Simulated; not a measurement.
Relaxed-ion elastic tensor of Ge (diamond, space group No. 227) in GPa (Voigt order), LDA (plane waves, PAW); density 5.43 g/cm³, 22.21 Å³ per atom.

```
 121  47.1  47.1   0.0   0.0   0.0
47.1   121  47.1   0.0   0.0   0.0
47.1  47.1   121   0.0   0.0   0.0
 0.0   0.0   0.0  61.4   0.0   0.0
 0.0   0.0   0.0   0.0  61.4   0.0
 0.0   0.0   0.0   0.0   0.0  61.4
```

### Question
Is the crystal mechanically stable?

### Answer
Yes: the smallest eigenvalue of C is 61.4 GPa.

### Question
Work out the Voigt, Reuss and Hill averages.

### Answer
K_V = 71.7, K_R = 71.7, K_H = 71.7; G_V = 51.7, G_R = 48.6, G_H = 50.1 GPa.

### Question
Give Young's modulus, Poisson's ratio, Pugh's ratio and the universal anisotropy index.

### Answer
E = 9KG/(3K + G) = 122 GPa; ν = 0.22; K/G = 1.43 (brittle by the Pugh limit of 1.75); A_U = 5G_V/G_R + K_V/K_R − 6 = 0.32.

### Question
Estimate the sound speeds and the Debye temperature.

### Answer
v_l = √((K + 4G/3)/ρ) = 5050 m/s, v_t = √(G/ρ) = 3040 m/s, mean 3360 m/s; Θ = (h/k)(3n/4πV)^(1/3) v_m = 356 K.

### Question
Give the Zener ratio and Young's modulus along [100], [110] and [111].

### Answer
A = 2C44/(C11 − C12) = 1.66; 1/E = S11 − 2(S11 − S12 − S44/2)Γ with Γ = 0, 1/4, 1/3 gives 94.7, 127, 143 GPa.

Space group Fd-3m (diamond). The LDA relaxation kept the symmetry of its start. The measured gap is 0.79 eV (static lattice; measured zero-point renormalisation of 52 meV added back; as given in Anna Miglio, Véronique Brousseau-Couture, Emile Godbout et al., npj Computational Materials (2020), arXiv:2011.12765), which this level misses. As this level gives no gap, shear constants depend on the k-mesh and smearing (Fermi–Dirac, 0.1 eV here).

Potentials: the later of the program's two PAW sets.
